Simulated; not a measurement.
**Band gap of Ga2O3 (C2/m, No. 12): levels of theory against measurement**

Reference value: 4.85 ± 0.1 eV (measured, room temperature, not corrected to a static lattice, ARPES, indirect, as cited; as tabulated in Mengle et al. (2016), arXiv:1902.02681).

```json
[
 {"level (code)": "LDA", "value (eV)": "2.50", "cell (Å³/atom)": "10.22", "difference (eV)": "-2.35"},
 {"level (code)": "PBEsol", "value (eV)": "2.22", "cell (Å³/atom)": "10.56", "difference (eV)": "-2.63"},
 {"level (code)": "PBE-D3(BJ)", "value (eV)": "2.15", "cell (Å³/atom)": "10.76", "difference (eV)": "-2.70"},
 {"level (code)": "r²SCAN+rVV10", "value (eV)": "3.05", "cell (Å³/atom)": "10.42", "difference (eV)": "-1.80"},
 {"level (code)": "HSE06", "value (eV)": "4.19", "cell (Å³/atom)": "10.51", "difference (eV)": "-0.66"}
]
```

Of these levels HSE06 (-0.66 eV) comes nearest. Farthest off: PBEsol (-2.63 eV), PBE-D3(BJ) (-2.70 eV). Of these only HSE06 lands within 1 eV. All 5 levels lie below the reference.

Density-functional values are differences of (generalised) Kohn–Sham levels of a static lattice; semilocal ones lie below quasiparticle gaps as a rule. Measured values hold zero-point and thermal shifts unless a correction is named. Levels without +SOC have no spin–orbit coupling; where heavier elements are present it shifts gaps, mostly down, and can invert bands.  LDA, PBEsol, PBE-D3(BJ), r²SCAN+rVV10, HSE06: the gap is read on the k mesh or supercell of the run alone and can be too large. LDA, PBEsol, PBE-D3(BJ), r²SCAN+rVV10: the relaxation could not lower the start's symmetry, so the cell can be a saddle point above a distorted one. Values are at the level's own equilibrium cell; HSE06 at the r²SCAN cell. K meshes differ between the levels. The program's density-functional and Hartree–Fock values are scalar-relativistic unless marked +SOC, with PAW data made under PBE.

Differences are worked out from the printed values.

The program is a first-principles code.
